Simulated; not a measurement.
# SiH₂ (triplet): wave-function methods side by side, cc-pV(D+d)Z, part 2 of 2

Gaussian basis; cc-pV(D+d)Z, core rule «outside noble gas», up to 5 orbitals frozen. Earlier steps stand in the parts before.

## (10) CCSDTQ on ROHF

in.yaml reads:

```yaml
crystal:
  periodic: [false, false, false]
  atoms:
    - {symbol: Si, position_ang: [0.000000, 0.000000, 0.050827]}
    - {symbol: H, position_ang: [0.000000, 1.271862, -0.708125]}
    - {symbol: H, position_ang: [0.000000, -1.271862, -0.708125]}
basis:
  gaussian: {orbitals: "cc-pV(D+d)Z.json"}
magnetization: {spin_polarized: false, initial_magnetization: 2}
correlation: {method: ccsdtq, electrons: outside_noble_gas}
```

Launch:

```
> dft run in.yaml --threads 5 --pin off --events-out ev --progress --plain --max-ram 130560MiB --backend cuda --devices 0, --max-vram 75GiB
```

The program printed, shortened:

```text
Functional definition: HF
  name "HF"
  cite "Fock, Z. Phys. 61, 126 (1930) doi:10.1007/BF01340294"
  parent pbe
[...]
615 factors; integrals over basis functions are off by at most 1.9e-7 eV
[...]
mean field -7891.65683358 eV, -290.0130394770 hartree, gradient 2.5e-6 eV, S^2 2.000000; 0 other end points of the search recorded, 0 dependent functions left out
5 core orbitals not correlated: weight in the atoms' cores, before any rotation towards them, 1.000 or more for the frozen orbitals, at most 0.000 for the correlated occupied ones
reference -7891.65683358 eV, -290.0130394770 hartree; 4, 2 occupied and 24, 26 virtual orbitals, 615 factors
second order -1.98507040 eV of doubles, -0.03054598 eV of singles
cycle   1  -2.44683867 eV  change   -4.3e-1 eV  update   5.4e-2
[...]
cycle  13  -2.69321072 eV  change    3.2e-7 eV  update   3.0e-7
Total energy: -7894.35004430 eV, -290.1120131452 hartree
```

It took 14 s on 1 × H100 with 5 threads of AMD EPYC 7R13, shared host; peak host memory 0.82 GiB.

From the report: correlation -2.6932 eV; T1 0.021; largest double amplitude 0.05.

## (11) CCSDTQ on UHF

Edit in.yaml of step 10 so:

```diff
@@ -8,3 +8,3 @@
   gaussian: {orbitals: "cc-pV(D+d)Z.json"}
-magnetization: {spin_polarized: false, initial_magnetization: 2}
+magnetization: {spin_polarized: true, initial_magnetization: 2}
 correlation: {method: ccsdtq, electrons: outside_noble_gas}
```

The command is unchanged.

The program printed, shortened:

```text
Functional definition: HF
  name "HF"
  cite "Fock, Z. Phys. 61, 126 (1930) doi:10.1007/BF01340294"
  parent pbe
[...]
615 factors; integrals over basis functions are off by at most 1.9e-7 eV
[...]
mean field -7891.70501523 eV, -290.0148101199 hartree, gradient 1.7e-6 eV, S^2 2.005604; 0 other end points of the search recorded, 0 dependent functions left out
5 core orbitals not correlated: weight in the atoms' cores, before any rotation towards them, 1.000 or more for the frozen orbitals, at most 0.000 for the correlated occupied ones
reference -7891.70501523 eV, -290.0148101199 hartree; 4, 2 occupied and 24, 26 virtual orbitals, 615 factors
second order -1.97180090 eV of doubles, -0.00000000 eV of singles
cycle   1  -2.39853752 eV  change   -4.3e-1 eV  update   5.4e-2
[...]
cycle  13  -2.64535395 eV  change    3.6e-7 eV  update   3.0e-7
Total energy: -7894.35036918 eV, -290.1120250844 hartree
```

It took 4.3 s on 1 × H100 with 5 threads of AMD EPYC 7R13, shared host; peak host memory 0.82 GiB.

From the report: ⟨S²⟩ of the determinant 2.006 (pure triplet: 2.00); correlation -2.6454 eV; T1 0.016; largest double amplitude 0.05.

## (12) CASSCF and MRCISD+Q, 6 electrons in 6 orbitals

in.yaml reads:

```yaml
crystal:
  periodic: [false, false, false]
  atoms:
    - {symbol: Si, position_ang: [0.000000, 0.000000, 0.050827]}
    - {symbol: H, position_ang: [0.000000, 1.271862, -0.708125]}
    - {symbol: H, position_ang: [0.000000, -1.271862, -0.708125]}
basis:
  gaussian: {orbitals: "cc-pV(D+d)Z.json"}
magnetization: {spin_polarized: false, initial_magnetization: 2}
correlation: {method: fic_mrcisd_q, electrons: outside_noble_gas, active_space: {window: {electrons: 6, orbitals: 6}, shells: [{species: H, l: s, shell: 1}, {species: Si, l: s, shell: 3}, {species: Si, l: p, shell: 3}]}}
```

Launch:

```
> dft run in.yaml --threads 1 --pin off --events-out ev --progress --plain --max-ram 4352MiB --backend cpu
```

The program printed, shortened:

```text
Functional definition: HF
  name "HF"
  cite "Fock, Z. Phys. 61, 126 (1930) doi:10.1007/BF01340294"
  parent pbe
[...]
615 factors; integrals over basis functions are off by at most 1.9e-7 eV
[...]
mean field -7891.65683358 eV, -290.0130394770 hartree, gradient 2.5e-6 eV, S^2 2.000000; 0 other end points of the search recorded, 0 dependent functions left out
reference -7891.65683358 eV, -290.0130394770 hartree; 9, 7 occupied and 24, 26 virtual orbitals, 615 factors
state -7892.47762221 eV, -290.0432029027 hartree
contracted CI cycle   1: correlation 0.00000000 eV, 0.0000000000 hartree, residual 9.58e0 eV
contracted CI cycle   2: correlation -1.71088369 eV, -0.0628738158 hartree, residual 2.03e0 eV
contracted CI cycle   3: correlation -1.78794203 eV, -0.0657056578 hartree, residual 4.66e-1 eV
contracted CI cycle   4: correlation -1.79180665 eV, -0.0658476797 hartree, residual 1.19e-1 eV
contracted CI cycle   5: correlation -1.79205366 eV, -0.0658567572 hartree, residual 3.15e-2 eV
contracted CI cycle   6: correlation -1.79207234 eV, -0.0658574439 hartree, residual 8.37e-3 eV
contracted CI cycle   7: correlation -1.79207372 eV, -0.0658574946 hartree, residual 2.43e-3 eV
contracted CI cycle   8: correlation -1.79207383 eV, -0.0658574987 hartree, residual 7.01e-4 eV
state -7892.47762221 eV, -290.0432029027 hartree; corrected -7894.34492197 eV, -290.1118249031 hartree
Total energy: -7894.34492197 eV, -290.1118249031 hartree
Checks for a lower state left out: starts, orbital_swaps
```

It took 0.91 s on 1 thread of AMD EPYC 7R13, shared host.

From the report: 104 determinants; active occupations 1.98, 1.97, 1.00, 1.00, 0.03, 0.02.

## (13) CASSCF and NEVPT4(SD), 6 electrons in 6 orbitals

in.yaml reads:

```yaml
crystal:
  periodic: [false, false, false]
  atoms:
    - {symbol: Si, position_ang: [0.000000, 0.000000, 0.050827]}
    - {symbol: H, position_ang: [0.000000, 1.271862, -0.708125]}
    - {symbol: H, position_ang: [0.000000, -1.271862, -0.708125]}
basis:
  gaussian: {orbitals: "cc-pV(D+d)Z.json"}
magnetization: {spin_polarized: false, initial_magnetization: 2}
correlation: {method: fic_nevpt4_sd, electrons: outside_noble_gas, active_space: {window: {electrons: 6, orbitals: 6}, shells: [{species: H, l: s, shell: 1}, {species: Si, l: s, shell: 3}, {species: Si, l: p, shell: 3}]}}
```

The command is unchanged.

The program printed:

```text
Functional definition: HF
  name "HF"
  cite "Fock, Z. Phys. 61, 126 (1930) doi:10.1007/BF01340294"
  parent pbe
  exchange = exact_x
  correlation = 0
615 factors; integrals over basis functions are off by at most 1.9e-7 eV
mean field evaluation 1: about -7890.9651 eV, gradient 7.9e0 eV
mean field evaluation 2: about -7890.9652 eV, gradient 7.9e0 eV
mean field evaluation 4: about -7891.6503 eV, gradient 6.1e-1 eV
mean field evaluation 8: about -7891.6568 eV, gradient 7.0e-4 eV
mean field -7891.65683358 eV, -290.0130394770 hartree, gradient 2.5e-6 eV, S^2 2.000000; 0 other end points of the search recorded, 0 dependent functions left out
reference -7891.65683358 eV, -290.0130394770 hartree; 9, 7 occupied and 24, 26 virtual orbitals, 615 factors
state -7892.47762221 eV, -290.0432029027 hartree
state -7892.47762221 eV, -290.0432029027 hartree; corrected -7894.25526372 eV, -290.1085300233 hartree
Total energy: -7894.25526372 eV, -290.1085300233 hartree
Checks for a lower state left out: starts, orbital_swaps
```

It took 0.85 s on 1 thread of AMD EPYC 7R13, shared host.

From the report: 104 determinants; active occupations 1.98, 1.97, 1.00, 1.00, 0.03, 0.02.

## (14) CASSCF and NEVPT2, 6 electrons in 6 orbitals

in.yaml reads:

```yaml
crystal:
  periodic: [false, false, false]
  atoms:
    - {symbol: Si, position_ang: [0.000000, 0.000000, 0.050827]}
    - {symbol: H, position_ang: [0.000000, 1.271862, -0.708125]}
    - {symbol: H, position_ang: [0.000000, -1.271862, -0.708125]}
basis:
  gaussian: {orbitals: "cc-pV(D+d)Z.json"}
magnetization: {spin_polarized: false, initial_magnetization: 2}
correlation: {method: sc_nevpt2, electrons: outside_noble_gas, active_space: {window: {electrons: 6, orbitals: 6}, shells: [{species: H, l: s, shell: 1}, {species: Si, l: s, shell: 3}, {species: Si, l: p, shell: 3}]}}
```

Launched as before.

The program printed:

```text
Functional definition: HF
  name "HF"
  cite "Fock, Z. Phys. 61, 126 (1930) doi:10.1007/BF01340294"
  parent pbe
  exchange = exact_x
  correlation = 0
615 factors; integrals over basis functions are off by at most 1.9e-7 eV
mean field evaluation 1: about -7890.9651 eV, gradient 7.9e0 eV
mean field evaluation 2: about -7890.9652 eV, gradient 7.9e0 eV
mean field evaluation 4: about -7891.6503 eV, gradient 6.1e-1 eV
mean field evaluation 8: about -7891.6568 eV, gradient 7.0e-4 eV
mean field -7891.65683358 eV, -290.0130394770 hartree, gradient 2.5e-6 eV, S^2 2.000000; 0 other end points of the search recorded, 0 dependent functions left out
reference -7891.65683358 eV, -290.0130394770 hartree; 9, 7 occupied and 24, 26 virtual orbitals, 615 factors
state -7892.47762221 eV, -290.0432029027 hartree
state -7892.47762221 eV, -290.0432029027 hartree; corrected -7893.74763753 eV, -290.0898751050 hartree
Total energy: -7893.74763753 eV, -290.0898751050 hartree
Checks for a lower state left out: starts, orbital_swaps
```

Run time: 0.48 s. Hardware: 1 thread of AMD EPYC 7R13, shared host.

From the report: 104 determinants; active occupations 1.98, 1.97, 1.00, 1.00, 0.03, 0.02.

## (15) Full CI

in.yaml reads:

```yaml
crystal:
  periodic: [false, false, false]
  atoms:
    - {symbol: Si, position_ang: [0.000000, 0.000000, 0.050827]}
    - {symbol: H, position_ang: [0.000000, 1.271862, -0.708125]}
    - {symbol: H, position_ang: [0.000000, -1.271862, -0.708125]}
basis:
  gaussian: {orbitals: "cc-pV(D+d)Z.json"}
magnetization: {spin_polarized: false, initial_magnetization: 2}
correlation: {method: fci, electrons: outside_noble_gas}
```

Launched as before.

The program printed:

```text
Functional definition: HF
  name "HF"
  cite "Fock, Z. Phys. 61, 126 (1930) doi:10.1007/BF01340294"
  parent pbe
  exchange = exact_x
  correlation = 0
615 factors; integrals over basis functions are off by at most 1.9e-7 eV
mean field evaluation 1: about -7890.9651 eV, gradient 7.9e0 eV
mean field evaluation 2: about -7890.9652 eV, gradient 7.9e0 eV
mean field evaluation 4: about -7891.6503 eV, gradient 6.1e-1 eV
mean field evaluation 8: about -7891.6568 eV, gradient 7.0e-4 eV
mean field -7891.65683358 eV, -290.0130394770 hartree, gradient 2.5e-6 eV, S^2 2.000000; 0 other end points of the search recorded, 0 dependent functions left out
mean field evaluation 16: about -7891.7020 eV, gradient 3.1e-1 eV
5 core orbitals not correlated: weight in the atoms' cores, before any rotation towards them, 1.000 or more for the frozen orbitals, at most 0.000 for the correlated occupied ones
reference -7891.65683358 eV, -290.0130394770 hartree; 4, 2 occupied and 24, 26 virtual orbitals, 615 factors
state -7894.35011446 eV, -290.1120157237 hartree
Total energy: -7894.35011446 eV, -290.1120157237 hartree
```

It took 9 s on 1 thread of AMD EPYC 7R13, shared host; peak memory 0.36 GiB.

From the report: 2,679,560 determinants, symmetry B1.

## (16) How many determinants matter

Natural occupations of the FCI state about the gap (report; correlated orbitals 1 to 10): 1.955, 1.946, 0.992, 0.987, 0.031, 0.022, 0.011, 0.009, 0.009, 0.009. The count of effectively unpaired electrons, Σ n²(2 − n)², is 2.03; a single determinant of this spin has 2.

## (17) All levels against the top one

The yardstick is full CI for this spin, exact in this basis with these frozen cores. Rows without a time come out of other runs: HF, MP2 and CCSD of CCSD(T), CCSDT of CCSDT(Q), CASSCF and MRCISD of the multireference runs.

Differences are taken before rounding.

```csv
method,energy from the lowest RHF (kJ/mol),from FCI (kJ/mol),time
RHF,0.0,+259.9,
UHF,-4.6,+255.2,
RMP2,-194.5,+65.4,
UMP2,-194.9,+65.0,
CISD,-247.4,+12.5,0.6 s
RCCSD,-253.1,+6.8,
UCCSD,-253.2,+6.7,
RCCSD(T),-258.1,+1.7,0.52 s
UCCSD(T),-258.2,+1.7,0.51 s
BCCD(T),-258.1,+1.8,0.67 s
RCCSDT,-259.7,+0.1,
UCCSDT,-259.8,+0.1,
CISDTQ,-259.7,+0.1,2.6 s
RCCSDT(Q),-259.8,0.0,3.4 s
UCCSDT(Q),-259.9,0.0,3.1 s
RCCSDTQ,-259.9,0.0,14 s (GPU)
UCCSDTQ,-259.9,0.0,4.3 s (GPU)
CASSCF valence,-79.2,+180.7,
NEVPT2 valence,-201.7,+58.1,0.48 s
NEVPT4(SD) valence,-250.7,+9.2,0.85 s
MRCISD valence,-252.1,+7.8,
MRCISD+Q valence,-259.4,+0.5,0.91 s
FCI,-259.9,0,9 s
```

Some runs used a GPU and others CPU threads alone; cost is compared among the CPU runs only.

Among the levels timed on like hardware and quicker than the yardstick, those that no quicker one beats, quickest first: NEVPT2 valence (0.48 s, +58.1 kJ/mol); UCCSD(T) (0.51 s, +1.7 kJ/mol); MRCISD+Q valence (0.91 s, +0.5 kJ/mol); CISDTQ (2.6 s, +0.1 kJ/mol); UCCSDT(Q) (3.1 s, 0.0 kJ/mol). 

## (18) What came out

The summary covers parts 1 to 2.

| quantity | value |
| --- | --- |
| FCI below the RHF energy | -2.6933 eV |
| RMP2 from FCI | +65.4 kJ/mol |
| UMP2 from FCI | +65.0 kJ/mol |
| RCCSD from FCI | +6.8 kJ/mol |
| RCCSD(T) from FCI | +1.7 kJ/mol |
| UCCSD(T) from FCI | +1.7 kJ/mol |
| RCCSDT(Q) from FCI | 0.0 kJ/mol |
| UCCSDT(Q) from FCI | 0.0 kJ/mol |
| NEVPT2 valence from FCI | +58.1 kJ/mol |
| NEVPT4(SD) valence from FCI | +9.2 kJ/mol |
| MRCISD+Q valence from FCI | +0.5 kJ/mol |
| levels within 1 kcal/mol (43 meV) | RCCSD(T), UCCSD(T), BCCD(T), RCCSDT, UCCSDT, CISDTQ, RCCSDT(Q), UCCSDT(Q), RCCSDTQ, UCCSDTQ, MRCISD+Q valence |
| T1 diagnostic | 0.020 |
| effectively unpaired electrons | 2.03 |

RCCSD(T) misses by +1.7 kJ/mol, 0.7 % of the correlation energy. One determinant dominates. Of the multireference levels listed MRCISD+Q valence comes nearest in total energy (+0.5 kJ/mol), which doesn't show that its space is the better one. These misses are within one basis, not against nature; the frozen cores of restricted and unrestricted runs differ, which can shift their rows.
